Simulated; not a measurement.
# Trigonal tellurium under LDA: how the Gaussian smearing moves the result

A convergence test of the Gaussian smearing width. The geometry was relaxed under LDA beforehand and stays fixed; 7 values are run, from 0.01 to 1.0 eV. Wanted are the values from which on the energy stays within 10 and 1 meV/atom, and the pressure within 0.5 GPa, of the narrowest run. Other settings stay, but some runs also write fields, which adds up to half to their time. Spin polarisation is left out.

Program: an electronic-structure code. Level of theory: DFT LDA, plane waves with PAW, scalar-relativistic. These are calculated values, not measurements.

## (1) Starting point

The structure is trigonal, space group P3_121 (No. 152). The conventional cell has a = 4.297 Å, b = 4.297 Å, c = 5.904 Å, α = 90.00°, β = 90.00°, γ = 120.00°. Around Te (site symmetry 2) lie 6 Te at 2.90 to 3.32 Å.

Coordinates:

```cif
data_structure
_symmetry_space_group_name_H-M 'P3_121'
_symmetry_Int_Tables_number 152
_cell_length_a 4.2966
_cell_length_b 4.2966
_cell_length_c 5.9041
_cell_angle_alpha 90.000
_cell_angle_beta 90.000
_cell_angle_gamma 120.000
_cell_volume 94.39
loop_
_atom_site_label
_atom_site_type_symbol
_atom_site_symmetry_multiplicity
_atom_site_Wyckoff_symbol
_atom_site_fract_x
_atom_site_fract_y
_atom_site_fract_z
_atom_site_occupancy
Te1 Te 3 a 0.28554 0.00000 0.33333 1
```

## (2) With a width of 0.01 eV

The run at 0.01 eV.

Input file input.yaml:

```yaml
crystal:
  lattice:
    - [4.2966332825, 0.0, 0.0]
    - [-2.1483166412, 3.7209935734, 0.0]
    - [0.0, 0.0, 5.9041060663]
  atoms:
    - { symbol: Te, position: [0.2855404168, 1.0, 0.3333333333] }
    - { symbol: Te, position: [1.0, 0.2855404168, 0.6666666667] }
    - { symbol: Te, position: [0.7144595832, 0.7144595832, 1.0] }
hamiltonian:
  xc: lda
  pseudopotentials:
    kind: paw
    paw:
      Te: "pseudopotentials/Te.paw"
basis:
  ecutwfc: 420
  fft_grid_basis: typed
kpoints:
  mp_grid: { grid: [9, 9, 6], shift: [0, 0, 0] }
magnetization:
  spin_polarized: false
scf:
  occupations: { method: gaussian, width: 0.01 }
  lower_state_search: "off"
output:
  stress: true
```

Run with:

```bash
dft run input.yaml --threads 2 --pin off --max-ram 5120MiB --backend cpu --events-out ev --progress --plain --runs-dir out
```

The log of the run, shortened:

```text
Warning: <dir> the record states the generating functional pbe (its physics header spells it `PBE`), which answers neither for hamiltonian.xc's functional nor for the lda family's — results may be inconsistent (PPs are generated against a specific XC)
Warning: RAYON_NUM_THREADS=2 ignored (pool sized by the plan → 2); use --threads N
[...]
Pseudopotentials: kind: paw
Pseudopotential: Te, paw, valence charge 16, recommended cutoff 420 eV (normal), <dir>
Functional definition: SPW92
[...]
Crystal: 3 atoms, lattice volume = 94.393 Å³
Basis set: ecut = 420 eV, 1861 PW (Γ)
Bands: 28, of which v1, the nominal top of the filled ones, is band 24 counted from 1 (23 counted from 0)
Symmetry: 6 space group operations
Space group: P3121 (ITA 152), of the structure as read, at distance tolerance 4.6e-5 Å
k-points: 62 of 486 (time reversal used)
[...]
SCF iter   1: F=—  HF=-20481.599759 eV  |F-HF|=—  |Δ(HF+E_count)|=         —  Δρ=4.62e-3  dr2=8.24e-3  ethr=1.77e-3  ⟨swp⟩=7.6  Hψ=7988  notcnv=0
[...]
SCF iter   6: F=-20481.592651 eV  HF=-20481.592651 eV  |F-HF|=8.83e-9  |Δ(HF+E_count)|=   2.26e-7  Δρ=4.65e-6  dr2=1.54e-8  ethr=2.08e-10  ⟨swp⟩=5.1  Hψ=6170  notcnv=0
[...]
SCF converged after 6 iterations
Free energy (F): -20481.592651 eV
[...]
E sigma→0 (E₀):  -20481.592629 eV
Entropy (-TS):   -0.000045 eV (-0.015 meV/atom)
Fermi energy:    9.702463 eV
[...]
--- Stress (GPa, compression-positive) ---
       -0.164900       0.000000       0.000000
        0.000000      -0.164900      -0.000000
        0.000000      -0.000000       0.038177
  P = ⅓ Tr σ = -0.0972 GPa (-0.972 kbar)
```

It took 3.1 s on 2 threads of Intel Xeon 6975P-C (Granite Rapids), shared host; peak memory 0.44 GiB.

## (3) With a width of 0.03 eV

The run at 0.03 eV.

Changes to input.yaml since step 2:

```diff
@@ -23,3 +23,3 @@
 scf:
-  occupations: { method: gaussian, width: 0.01 }
+  occupations: { method: gaussian, width: 0.03 }
   lower_state_search: "off"
```

Run with:

```bash
dft run input.yaml --threads 2 --pin off --max-ram 5120MiB --backend cpu --events-out ev --progress --plain --runs-dir out
```

The log of the run, shortened:

```text
Warning: <dir> the record states the generating functional pbe (its physics header spells it `PBE`), which answers neither for hamiltonian.xc's functional nor for the lda family's — results may be inconsistent (PPs are generated against a specific XC)
Warning: RAYON_NUM_THREADS=2 ignored (pool sized by the plan → 2); use --threads N
[...]
[... 3 set-up lines as earlier in the session ...]
[...]
Crystal: 3 atoms, lattice volume = 94.393 Å³
Basis set: ecut = 420 eV, 1861 PW (Γ)
Bands: 28, of which v1, the nominal top of the filled ones, is band 24 counted from 1 (23 counted from 0)
[... 2 set-up lines as earlier in the session ...]
k-points: 62 of 486 (time reversal used)
[...]
SCF iter   1: F=—  HF=-20481.599852 eV  |F-HF|=—  |Δ(HF+E_count)|=         —  Δρ=4.62e-3  dr2=8.18e-3  ethr=1.77e-3  ⟨swp⟩=7.4  Hψ=7890  notcnv=0
[...]
SCF iter   7: F=-20481.592764 eV  HF=-20481.592764 eV  |F-HF|=1.69e-8  |Δ(HF+E_count)|=   2.93e-9  Δρ=5.88e-6  dr2=2.92e-8  ethr=2.08e-10  ⟨swp⟩=5.0  Hψ=5892  notcnv=0
[...]
SCF converged after 7 iterations
Free energy (F): -20481.592764 eV
[...]
E sigma→0 (E₀):  -20481.592673 eV
Entropy (-TS):   -0.000183 eV (-0.061 meV/atom)
Fermi energy:    9.708162 eV
[...]
--- Stress (GPa, compression-positive) ---
       -0.171359       0.000000       0.000000
        0.000000      -0.171359      -0.000000
        0.000000      -0.000000       0.051288
  P = ⅓ Tr σ = -0.0971 GPa (-0.971 kbar)
```

It took 3.2 s on 2 threads of Intel Xeon 6975P-C (Granite Rapids), shared host; peak memory 0.43 GiB.

## (4) With a width of 0.1 eV

The run at 0.1 eV.

Changes to input.yaml since step 3:

```diff
@@ -23,3 +23,3 @@
 scf:
-  occupations: { method: gaussian, width: 0.03 }
+  occupations: { method: gaussian, width: 0.1 }
   lower_state_search: "off"
```

Run with:

```bash
dft run input.yaml --threads 2 --pin off --max-ram 5120MiB --backend cpu --events-out ev --progress --plain --runs-dir out
```

The log of the run, shortened:

```text
Warning: <dir> the record states the generating functional pbe (its physics header spells it `PBE`), which answers neither for hamiltonian.xc's functional nor for the lda family's — results may be inconsistent (PPs are generated against a specific XC)
Warning: RAYON_NUM_THREADS=2 ignored (pool sized by the plan → 2); use --threads N
[...]
[... 3 set-up lines as earlier in the session ...]
[...]
Crystal: 3 atoms, lattice volume = 94.393 Å³
Basis set: ecut = 420 eV, 1861 PW (Γ)
Bands: 28, of which v1, the nominal top of the filled ones, is band 24 counted from 1 (23 counted from 0)
[... 2 set-up lines as earlier in the session ...]
k-points: 62 of 486 (time reversal used)
[...]
SCF iter   1: F=—  HF=-20481.600288 eV  |F-HF|=—  |Δ(HF+E_count)|=         —  Δρ=4.61e-3  dr2=8.15e-3  ethr=1.77e-3  ⟨swp⟩=6.7  Hψ=7629  notcnv=0
[...]
SCF iter   6: F=-20481.593210 eV  HF=-20481.593210 eV  |F-HF|=1.58e-8  |Δ(HF+E_count)|=   6.80e-8  Δρ=5.31e-6  dr2=1.76e-8  ethr=2.08e-10  ⟨swp⟩=4.9  Hψ=5729  notcnv=0
[...]
SCF converged after 6 iterations
Free energy (F): -20481.593210 eV
[...]
E sigma→0 (E₀):  -20481.592862 eV
Entropy (-TS):   -0.000696 eV (-0.232 meV/atom)
Fermi energy:    9.726995 eV
[...]
--- Stress (GPa, compression-positive) ---
       -0.173474       0.000000       0.000000
        0.000000      -0.173474      -0.000000
        0.000000      -0.000000       0.054494
  P = ⅓ Tr σ = -0.0975 GPa (-0.975 kbar)
```

It took 3.2 s on 2 threads of Intel Xeon 6975P-C (Granite Rapids), shared host; peak memory 0.43 GiB.

## (5) With a width of 0.2 eV

The run at 0.2 eV.

Changes to input.yaml since step 4:

```diff
@@ -23,3 +23,3 @@
 scf:
-  occupations: { method: gaussian, width: 0.1 }
+  occupations: { method: gaussian, width: 0.2 }
   lower_state_search: "off"
```

Run with:

```bash
dft run input.yaml --threads 2 --pin off --max-ram 5120MiB --backend cpu --events-out ev --progress --plain --runs-dir out
```

The log of the run, shortened:

```text
Warning: <dir> the record states the generating functional pbe (its physics header spells it `PBE`), which answers neither for hamiltonian.xc's functional nor for the lda family's — results may be inconsistent (PPs are generated against a specific XC)
Warning: RAYON_NUM_THREADS=2 ignored (pool sized by the plan → 2); use --threads N
[...]
[... 3 set-up lines as earlier in the session ...]
[...]
Crystal: 3 atoms, lattice volume = 94.393 Å³
Basis set: ecut = 420 eV, 1861 PW (Γ)
Bands: 28, of which v1, the nominal top of the filled ones, is band 24 counted from 1 (23 counted from 0)
[... 2 set-up lines as earlier in the session ...]
k-points: 62 of 486 (time reversal used)
[...]
SCF iter   1: F=—  HF=-20481.601358 eV  |F-HF|=—  |Δ(HF+E_count)|=         —  Δρ=4.61e-3  dr2=8.09e-3  ethr=1.77e-3  ⟨swp⟩=6.2  Hψ=7312  notcnv=0
[...]
SCF iter   7: F=-20481.594306 eV  HF=-20481.594306 eV  |F-HF|=1.87e-8  |Δ(HF+E_count)|=   1.48e-9  Δρ=6.01e-6  dr2=2.97e-8  ethr=2.08e-10  ⟨swp⟩=5.0  Hψ=5899  notcnv=0
[...]
SCF converged after 7 iterations
Free energy (F): -20481.594306 eV
[...]
E sigma→0 (E₀):  -20481.592525 eV
Entropy (-TS):   -0.003562 eV (-1.187 meV/atom)
Fermi energy:    9.716512 eV
[...]
--- Stress (GPa, compression-positive) ---
       -0.159747      -0.000000       0.000000
        0.000000      -0.159747      -0.000000
        0.000000      -0.000000       0.022799
  P = ⅓ Tr σ = -0.0989 GPa (-0.989 kbar)
```

It took 3.4 s on 2 threads of Intel Xeon 6975P-C (Granite Rapids), shared host; peak memory 0.42 GiB.

## (6) With a width of 0.3 eV

The run at 0.3 eV.

Changes to input.yaml since step 5:

```diff
@@ -23,3 +23,3 @@
 scf:
-  occupations: { method: gaussian, width: 0.2 }
+  occupations: { method: gaussian, width: 0.3 }
   lower_state_search: "off"
```

Run with:

```bash
dft run input.yaml --threads 2 --pin off --max-ram 5120MiB --backend cpu --events-out ev --progress --plain --runs-dir out
```

The log of the run, shortened:

```text
Warning: <dir> the record states the generating functional pbe (its physics header spells it `PBE`), which answers neither for hamiltonian.xc's functional nor for the lda family's — results may be inconsistent (PPs are generated against a specific XC)
Warning: RAYON_NUM_THREADS=2 ignored (pool sized by the plan → 2); use --threads N
[...]
[... 3 set-up lines as earlier in the session ...]
[...]
Crystal: 3 atoms, lattice volume = 94.393 Å³
Basis set: ecut = 420 eV, 1861 PW (Γ)
Bands: 28, of which v1, the nominal top of the filled ones, is band 24 counted from 1 (23 counted from 0)
[... 2 set-up lines as earlier in the session ...]
k-points: 62 of 486 (time reversal used)
[...]
SCF iter   1: F=—  HF=-20481.604707 eV  |F-HF|=—  |Δ(HF+E_count)|=         —  Δρ=4.59e-3  dr2=7.94e-3  ethr=1.77e-3  ⟨swp⟩=6.1  Hψ=7142  notcnv=0
[...]
SCF iter   7: F=-20481.597700 eV  HF=-20481.597700 eV  |F-HF|=1.92e-8  |Δ(HF+E_count)|=   3.88e-9  Δρ=6.03e-6  dr2=2.96e-8  ethr=2.08e-10  ⟨swp⟩=5.0  Hψ=5926  notcnv=0
[...]
SCF converged after 7 iterations
Free energy (F): -20481.597700 eV
[...]
E sigma→0 (E₀):  -20481.589392 eV
Entropy (-TS):   -0.016617 eV (-5.539 meV/atom)
Fermi energy:    9.708862 eV
[...]
--- Stress (GPa, compression-positive) ---
       -0.124727       0.000000       0.000000
        0.000000      -0.124727      -0.000000
        0.000000      -0.000000      -0.027621
  P = ⅓ Tr σ = -0.0924 GPa (-0.924 kbar)
```

Run time: 3.2 s. Hardware: 2 threads of Intel Xeon 6975P-C (Granite Rapids), shared host; peak memory 0.43 GiB.

## (7) With a width of 0.6 eV

The run at 0.6 eV.

Changes to input.yaml since step 6:

```diff
@@ -23,3 +23,3 @@
 scf:
-  occupations: { method: gaussian, width: 0.3 }
+  occupations: { method: gaussian, width: 0.6 }
   lower_state_search: "off"
@@ -27 +27,5 @@
   stress: true
+  write_density: true
+  write_potential: true
+  elf: true
+  volumetric_format: npy
```

Run with:

```bash
dft run input.yaml --threads 2 --pin off --max-ram 5120MiB --backend cpu --events-out ev --progress --plain --runs-dir out
```

The log of the run, shortened:

```text
Warning: <dir> the record states the generating functional pbe (its physics header spells it `PBE`), which answers neither for hamiltonian.xc's functional nor for the lda family's — results may be inconsistent (PPs are generated against a specific XC)
Warning: RAYON_NUM_THREADS=2 ignored (pool sized by the plan → 2); use --threads N
band count auto-derived: 30 (N_el = 48.0; filled up to band 24; 29 by the electrons, moments and atoms)
[...]
[... 3 set-up lines as earlier in the session ...]
[...]
Crystal: 3 atoms, lattice volume = 94.393 Å³
Basis set: ecut = 420 eV, 1861 PW (Γ)
Bands: 30, of which v1, the nominal top of the filled ones, is band 24 counted from 1 (23 counted from 0)
[... 2 set-up lines as earlier in the session ...]
k-points: 62 of 486 (time reversal used)
[...]
SCF iter   1: F=—  HF=-20481.654851 eV  |F-HF|=—  |Δ(HF+E_count)|=         —  Δρ=4.56e-3  dr2=7.73e-3  ethr=1.77e-3  ⟨swp⟩=6.4  Hψ=7774  notcnv=0
[...]
SCF iter   6: F=-20481.648080 eV  HF=-20481.648080 eV  |F-HF|=5.38e-10  |Δ(HF+E_count)|=   1.83e-8  Δρ=1.83e-6  dr2=1.72e-9  ethr=1.66e-10  ⟨swp⟩=8.5  Hψ=13774  notcnv=0
[...]
SCF converged after 6 iterations
Free energy (F): -20481.648080 eV
[...]
E sigma→0 (E₀):  -20481.557150 eV
Entropy (-TS):   -0.181861 eV (-60.620 meV/atom)
Fermi energy:    9.677651 eV
[...]
--- Stress (GPa, compression-positive) ---
        0.061532       0.000000       0.000000
        0.000000       0.061532      -0.000000
        0.000000      -0.000000       0.056605
  P = ⅓ Tr σ = 0.0599 GPa (0.599 kbar)
--- Band table (eV; the first three rows and the last of 62) ---
[...]
```

Wall time 5.1 s (2 threads of Intel Xeon 6975P-C (Granite Rapids), shared host); peak memory 0.45 GiB.

## (8) With a width of 1.0 eV

The run at 1.0 eV.

Changes to input.yaml since step 7:

```diff
@@ -23,3 +23,3 @@
 scf:
-  occupations: { method: gaussian, width: 0.6 }
+  occupations: { method: gaussian, width: 1.0 }
   lower_state_search: "off"
```

Run with:

```bash
dft run input.yaml --threads 2 --pin off --max-ram 5120MiB --backend cpu --events-out ev --progress --plain --runs-dir out
```

The log of the run, shortened:

```text
Warning: <dir> the record states the generating functional pbe (its physics header spells it `PBE`), which answers neither for hamiltonian.xc's functional nor for the lda family's — results may be inconsistent (PPs are generated against a specific XC)
Warning: RAYON_NUM_THREADS=2 ignored (pool sized by the plan → 2); use --threads N
band count auto-derived: 32 (N_el = 48.0; filled up to band 24; 29 by the electrons, moments and atoms)
[...]
[... 3 set-up lines as earlier in the session ...]
[...]
Crystal: 3 atoms, lattice volume = 94.393 Å³
Basis set: ecut = 420 eV, 1861 PW (Γ)
Bands: 32, of which v1, the nominal top of the filled ones, is band 24 counted from 1 (23 counted from 0)
[... 2 set-up lines as earlier in the session ...]
k-points: 62 of 486 (time reversal used)
[...]
SCF iter   1: F=—  HF=-20481.861357 eV  |F-HF|=—  |Δ(HF+E_count)|=         —  Δρ=4.97e-3  dr2=1.04e-2  ethr=1.77e-3  ⟨swp⟩=7.6  Hψ=9056  notcnv=0
[...]
SCF iter   6: F=-20481.854116 eV  HF=-20481.854116 eV  |F-HF|=6.15e-10  |Δ(HF+E_count)|=   8.73e-8  Δρ=1.91e-6  dr2=1.70e-9  ethr=2.08e-10  ⟨swp⟩=12.0  Hψ=14588  notcnv=0
[...]
SCF converged after 6 iterations
Free energy (F): -20481.854116 eV
[...]
E sigma→0 (E₀):  -20481.487070 eV
Entropy (-TS):   -0.734093 eV (-244.698 meV/atom)
Fermi energy:    9.661558 eV
[...]
--- Stress (GPa, compression-positive) ---
        0.519514       0.000000       0.000000
        0.000000       0.519514      -0.000000
        0.000000      -0.000000       0.844421
  P = ⅓ Tr σ = 0.6278 GPa (6.278 kbar)
--- Band table (eV; the first three rows and the last of 62) ---
[...]
```

It took 5.5 s on 2 threads of Intel Xeon 6975P-C (Granite Rapids), shared host; peak memory 0.45 GiB.

## (9) All values side by side

Differences are taken from the run at 0.01 eV.

```
smearing (eV)  F (meV/atom)  E(σ → 0) (meV/atom)  P (GPa)  SCF cycles  CPU time
         0.01          0.00                 0.00    -0.10           6     5.8 s
         0.03         -0.04                -0.01    -0.10           7     5.8 s
          0.1         -0.19                -0.08    -0.10           6     5.9 s
          0.2         -0.55                 0.03    -0.10           7     6.4 s
          0.3         -1.68                 1.08    -0.09           7     5.9 s
          0.6        -18.48                11.83     0.06           6     9.8 s
          1.0        -87.16                35.19     0.63           6      10 s
```

## (10) Summary of results

| quantity | value |
| --- | --- |
| energy stays within 10 meV/atom of 0.01 eV | up to 0.3 eV |
| energy stays within 1 meV/atom | up to 0.2 eV |
| pressure stays within 0.5 GPa | up to 0.6 eV |
| pressure at 0.01 eV | -0.10 GPa |

At 1.0 eV the energy differs by +35.2 meV/atom and the pressure by +0.7 GPa. Over the range F shifts by -87.2 meV/atom, while E(σ → 0) shifts by +35.2. The mesh (9×9×6) is fixed, so the narrowest widths carry a k-point error of their own. The cell taken over is 7 % smaller than the measured one (33.92 Å³/atom, COD).
